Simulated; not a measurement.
**C₃H₂FN: one molecule under many settings**

Aim: run C₃H₂FN under a spread of inputs, and see what each costs and gives.

Method: the settings change from run to run; program: unnamed code, Gaussian basis.

## (1) The geometry

An earlier PBE0-D4 in a triple-zeta def2 set relaxation fixed the geometry.

SMILES `N#C/C=C/F`, 7 atoms, charge 0, spin multiplicity 1.

Atoms are counted from 1 here; the program's logs count them from 0.

Bond lengths: N1–C2 1.152 Å, C2–C3 1.416 Å, C3–C4 1.328 Å, C3–H6 1.084 Å, C4–F5 1.320 Å, C4–H7 1.084 Å. Angles: N1–C2–C3 179.0°, C2–C3–C4 120.7°, C2–C3–H6 118.6°, C4–C3–H6 120.8°, C3–C4–F5 121.2°, C3–C4–H7 125.3°, F5–C4–H7 113.5°.

## (2) B97/def2-TZVPP

This run has high accuracy.

Contents of in.yaml:

```yaml
crystal:
  periodic: [false, false, false]
  atoms:
    - {symbol: N, position_ang: [0.665395, -2.097739, 1.283870]}
    - {symbol: C, position_ang: [0.379941, -1.053534, 0.889784]}
    - {symbol: C, position_ang: [0.031150, 0.238778, 0.427198]}
    - {symbol: C, position_ang: [-0.232854, 0.449876, -0.856779]}
    - {symbol: F, position_ang: [-0.558949, 1.650018, -1.300070]}
    - {symbol: H, position_ang: [-0.015336, 1.050514, 1.143858]}
    - {symbol: H, position_ang: [-0.208146, -0.305912, -1.633561]}
basis:
  gaussian: {orbitals: def2-TZVPP}
hamiltonian: {xc: {name: B97}}
accuracy: high
output: {forces: true}
```

Launch:

```bash
$ dft run in.yaml --threads 2 --pin off --events-out ev --progress --plain --max-ram 4352MiB
```

The log of the run, cut to the lines that bear on the results:

```text
Functional definition: B97
  name "B97"
  cite "Becke, J. Chem. Phys. 107, 8554 (1997) doi:10.1063/1.475007"
[...]
      + integral(e_c_pw_opposite_spin*poly(b97_u_opposite, cos0, cos1, cos2))
3091 factors; integrals over basis functions are off by at most 4.3e-8 eV
[...]
mean field -7349.41390885 eV, -270.0859795386 hartree, gradient 2.9e-8 eV, S^2 0.000000; 0 other end points of the search recorded, 0 dependent functions left out
[...]
reference -7349.41391071 eV, -270.0859796071 hartree; 18, 18 occupied and 165, 165 virtual orbitals, 3091 factors
Total energy: -7349.41391071 eV, -270.0859796071 hartree
Atom 0 at     0.665395    -2.097739     1.283870 Å, force     0.128563    -0.468569     0.181132 eV/Å
Atom 1 at     0.379941    -1.053534     0.889784 Å, force    -0.057135     0.227238    -0.058792 eV/Å
Atom 2 at     0.031150     0.238778     0.427198 Å, force     0.018398     0.119002     0.254631 eV/Å
Atom 3 at    -0.232854     0.449876    -0.856779 Å, force     0.001294    -0.197519    -0.240045 eV/Å
Atom 4 at    -0.558949     1.650018    -1.300070 Å, force    -0.089605     0.312902    -0.139984 eV/Å
Atom 5 at    -0.015336     1.050514     1.143858 Å, force     0.000718     0.005977     0.011993 eV/Å
Atom 6 at    -0.208146    -0.305912    -1.633561 Å, force    -0.002234     0.000969    -0.008936 eV/Å
Dipole moment:    -0.158808     0.506356    -0.310327 e Å
```

Run time: 9.5 s. Hardware: 2 threads of AMD EPYC 9R45, shared host; peak memory 0.99 GiB.

Largest force 0.519 eV/Å, dipole 2.95 D.

## (3) revPBE/aug-cc-pVTZ

Set apart from the defaults: D4 dispersion.

in.yaml, as its differences from that of step 2:

```diff
@@ -11,5 +11,4 @@
 basis:
-  gaussian: {orbitals: def2-TZVPP}
-hamiltonian: {xc: {name: B97}}
-accuracy: high
+  gaussian: {orbitals: aug-cc-pVTZ}
+hamiltonian: {xc: {name: revPBE}, dispersion: d4}
 output: {forces: true}
```

Launched as before.

The log of the run, cut to the lines that bear on the results:

```text
Functional definition: revPBE
  name "revPBE"
  cite "Zhang & Yang, Phys. Rev. Lett. 80, 890 (1998) doi:10.1103/PhysRevLett.80.890"
  cite "Perdew, Burke & Ernzerhof, Phys. Rev. Lett. 77, 3865 (1996) doi:10.1103/PhysRevLett.77.3865"
[...]
1130 factors; their error is unknown
[...]
mean field -7349.63702709 eV, -270.0941789826 hartree, gradient 6.4e-5 eV, S^2 0.000000; 0 other end points of the search recorded, 0 dependent functions left out
[...]
reference -7349.63709991 eV, -270.0941816586 hartree; 18, 18 occupied and 258, 258 virtual orbitals, 1130 factors
Total energy: -7350.02858240 eV, -270.1085683747 hartree
Atom 0 at     0.665395    -2.097739     1.283870 Å, force     0.481609    -1.761663     0.666442 eV/Å
Atom 1 at     0.379941    -1.053534     0.889784 Å, force    -0.410031     1.526514    -0.535657 eV/Å
Atom 2 at     0.031150     0.238778     0.427198 Å, force     0.148657    -0.187229     0.642064 eV/Å
Atom 3 at    -0.232854     0.449876    -0.856779 Å, force     0.046572    -0.521138    -0.368618 eV/Å
Atom 4 at    -0.558949     1.650018    -1.300070 Å, force    -0.265289     0.948165    -0.392708 eV/Å
Atom 5 at    -0.015336     1.050514     1.143858 Å, force    -0.008656     0.180685     0.169896 eV/Å
Atom 6 at    -0.208146    -0.305912    -1.633561 Å, force     0.007137    -0.185335    -0.181418 eV/Å
Dipole moment:    -0.160693     0.517600    -0.307659 e Å
```

It took 1.6 s on 2 threads of AMD EPYC 9R45, shared host; peak memory 0.38 GiB.

Largest force 1.944 eV/Å, dipole 2.99 D.

## (4) PBE0-DH/6-31G

Set apart from the defaults: multiplicity 3, atoms shaken by 0.03 Å.

Contents of in.yaml:

```yaml
crystal:
  periodic: [false, false, false]
  atoms:
    - {symbol: N, position_ang: [0.674577, -2.105511, 1.250746]}
    - {symbol: C, position_ang: [0.359031, -1.081233, 0.833056]}
    - {symbol: C, position_ang: [0.026500, 0.229915, 0.439102]}
    - {symbol: C, position_ang: [-0.223618, 0.416055, -0.846696]}
    - {symbol: F, position_ang: [-0.567200, 1.649805, -1.283095]}
    - {symbol: H, position_ang: [0.042810, 1.041580, 1.167926]}
    - {symbol: H, position_ang: [-0.221061, -0.355941, -1.662331]}
basis:
  gaussian: {orbitals: 6-31G}
magnetization: {spin_polarized: true, initial_magnetization: 2}
hamiltonian: {xc: {name: PBE0-DH}}
output: {forces: true}
```

The command is unchanged.

The log of the run, cut to the lines that bear on the results:

```text
Functional definition: PBE0-DH
  name "PBE0-DH"
  cite "Brémond & Adamo, J. Chem. Phys. 135, 024106 (2011) doi:10.1063/1.3604569"
  cite "Perdew, Burke & Ernzerhof, Phys. Rev. Lett. 77, 3865 (1996) doi:10.1103/PhysRevLett.77.3865"
[...]
652 factors; integrals over basis functions are off by at most 2.5e-4 eV
[...]
mean field -7330.83610507 eV, -269.4032578420 hartree, gradient 9.4e-6 eV, S^2 2.043263; 0 other end points of the search recorded, 0 dependent functions left out
5 core orbitals not correlated: weight in the atoms' cores, before any rotation towards them, 1.000 or more for the frozen orbitals, at most 0.000 for the correlated occupied ones
reference -7330.83611444 eV, -269.4032581866 hartree; 14, 12 occupied and 30, 32 virtual orbitals, 652 factors
second order -15.82784588 eV of doubles, -0.00000000 eV of singles
[...]
Total energy: -7332.81459518 eV, -269.4759660125 hartree
Atom 0 at     0.674577    -2.105511     1.250746 Å, force     1.247228    -4.431653     1.516434 eV/Å
Atom 1 at     0.359031    -1.081233     0.833056 Å, force    -1.540236     6.129401    -1.104054 eV/Å
Atom 2 at     0.026500     0.229915     0.439102 Å, force     2.158931    -3.029828     9.340895 eV/Å
Atom 3 at    -0.223618     0.416055    -0.846696 Å, force    -1.619024    -0.355611   -10.740117 eV/Å
Atom 4 at    -0.567200     1.649805    -1.283095 Å, force    -0.303829     0.984967    -0.003890 eV/Å
Atom 5 at     0.042810     1.041580     1.167926 Å, force     0.037973    -0.389401    -0.229738 eV/Å
Atom 6 at    -0.221061    -0.355941    -1.662331 Å, force     0.018958     1.092125     1.220470 eV/Å
Dipole moment:    -0.095536     0.358870    -0.105132 e Å
```

It took 1.2 s on 2 threads of AMD EPYC 9R45, shared host; peak memory 0.38 GiB.

Largest force 10.867 eV/Å, dipole 1.85 D, ⟨S²⟩ 2.043.

## (5) RPBE/def2-TZVPP

Options: multiplicity 3, atoms shaken by 0.08 Å, a point charge of 0.50 e beside it, D4 dispersion.

Contents of in.yaml:

```yaml
crystal:
  periodic: [false, false, false]
  atoms:
    - {symbol: N, position_ang: [0.699282, -2.092783, 1.385757]}
    - {symbol: C, position_ang: [0.381753, -1.153527, 0.947018]}
    - {symbol: C, position_ang: [0.003119, 0.281906, 0.506833]}
    - {symbol: C, position_ang: [-0.189089, 0.554528, -0.695883]}
    - {symbol: F, position_ang: [-0.658355, 1.594823, -1.312219]}
    - {symbol: H, position_ang: [-0.152701, 0.997952, 1.144322]}
    - {symbol: H, position_ang: [-0.157468, -0.377768, -1.614294]}
basis:
  gaussian: {orbitals: def2-TZVPP, point_charges: [{charge: 0.50, position_ang: [4.478, -0.491, 0.969]}]}
magnetization: {spin_polarized: true, initial_magnetization: 2}
hamiltonian: {xc: {name: RPBE}, dispersion: d4}
output: {forces: true}
```

Launched as before.

The log of the run, cut to the lines that bear on the results:

```text
Functional definition: RPBE
  name "RPBE"
  cite "Hammer, Hansen & Nørskov, Phys. Rev. B 59, 7413 (1999) doi:10.1103/PhysRevB.59.7413"
  cite "Perdew, Burke & Ernzerhof, Phys. Rev. Lett. 77, 3865 (1996) doi:10.1103/PhysRevLett.77.3865"
[...]
969 factors; their error is unknown
[...]
mean field -7345.00798855 eV, -269.9240649538 hartree, gradient 2.3e-5 eV, S^2 2.008287; 2 other end points of the search recorded, 0 dependent functions left out
[...]
reference -7345.00802126 eV, -269.9240661559 hartree; 19, 17 occupied and 164, 166 virtual orbitals, 969 factors
Total energy: -7345.46015213 eV, -269.9406816589 hartree
Atom 0 at     0.699282    -2.092783     1.385757 Å, force     4.417728   -12.486536     5.446878 eV/Å
Atom 1 at     0.381753    -1.153527     0.947018 Å, force    -5.679761    16.881961    -6.073353 eV/Å
Atom 2 at     0.003119     0.281906     0.506833 Å, force     3.542827    -9.752937    11.436075 eV/Å
Atom 3 at    -0.189089     0.554528    -0.695883 Å, force    -0.264316    -3.207792   -18.863209 eV/Å
Atom 4 at    -0.658355     1.594823    -1.312219 Å, force    -1.320216     2.628724     0.488053 eV/Å
Atom 5 at    -0.152701     0.997952     1.144322 Å, force    -0.666294     3.607795     4.703792 eV/Å
Atom 6 at    -0.157468    -0.377768    -1.614294 Å, force    -0.006322     2.380315     2.845107 eV/Å
Dipole moment:    -0.292662     0.569408    -0.190917 e Å
```

Run time: 1.9 s. Hardware: 2 threads of AMD EPYC 9R45, shared host; peak memory 0.38 GiB.

Largest force 19.136 eV/Å, dipole 3.21 D, ⟨S²⟩ 2.008.

## (6) SPW92/6-31++G**

This run has density fitting with def2-universal-jkfit, high accuracy.

Contents of in.yaml:

```yaml
crystal:
  periodic: [false, false, false]
  atoms:
    - {symbol: N, position_ang: [0.665395, -2.097739, 1.283870]}
    - {symbol: C, position_ang: [0.379941, -1.053534, 0.889784]}
    - {symbol: C, position_ang: [0.031150, 0.238778, 0.427198]}
    - {symbol: C, position_ang: [-0.232854, 0.449876, -0.856779]}
    - {symbol: F, position_ang: [-0.558949, 1.650018, -1.300070]}
    - {symbol: H, position_ang: [-0.015336, 1.050514, 1.143858]}
    - {symbol: H, position_ang: [-0.208146, -0.305912, -1.633561]}
basis:
  gaussian: {orbitals: "6-31++G**", fitting: {mean_field: def2-universal-jkfit}}
hamiltonian: {xc: {name: SPW92}}
accuracy: high
output: {forces: true}
```

The command is unchanged.

The log of the run, cut to the lines that bear on the results:

```text
Functional definition: SPW92
  name "SPW92"
  cite "Dirac, Proc. Camb. Phil. Soc. 26, 376 (1930) doi:10.1017/S0305004100016108"
  cite "Slater, Phys. Rev. 81, 385 (1951) doi:10.1103/PhysRev.81.385"
  cite "Perdew & Wang, Phys. Rev. B 45, 13244 (1992) doi:10.1103/PhysRevB.45.13244"
[...]
415 factors; integrals over basis functions are off by at most 1.9e-1 eV
[...]
mean field -7290.92969523 eV, -267.9367243299 hartree, gradient 7.1e-8 eV, S^2 0.000000; 0 other end points of the search recorded, 0 dependent functions left out
[...]
reference -7290.92970050 eV, -267.9367245239 hartree; 18, 18 occupied and 89, 89 virtual orbitals, 415 factors
Total energy: -7290.92970050 eV, -267.9367245239 hartree
Atom 0 at     0.665395    -2.097739     1.283870 Å, force     0.590703    -2.153994     0.825309 eV/Å
Atom 1 at     0.379941    -1.053534     0.889784 Å, force    -0.631925     2.299911    -0.889061 eV/Å
Atom 2 at     0.031150     0.238778     0.427198 Å, force     0.203500    -0.622831     0.431975 eV/Å
Atom 3 at    -0.232854     0.449876    -0.856779 Å, force    -0.059176     0.114830    -0.211800 eV/Å
Atom 4 at    -0.558949     1.650018    -1.300070 Å, force    -0.081334     0.309034    -0.096580 eV/Å
Atom 5 at    -0.015336     1.050514     1.143858 Å, force    -0.026172     0.388368     0.320379 eV/Å
Atom 6 at    -0.208146    -0.305912    -1.633561 Å, force     0.004405    -0.335318    -0.380222 eV/Å
Dipole moment:    -0.157369     0.503894    -0.304938 e Å
```

Run time: 0.55 s. Hardware: 2 threads of AMD EPYC 9R45, shared host; peak memory 0.38 GiB.

Largest force 2.545 eV/Å, dipole 2.93 D.

[end of part 1 of 2]
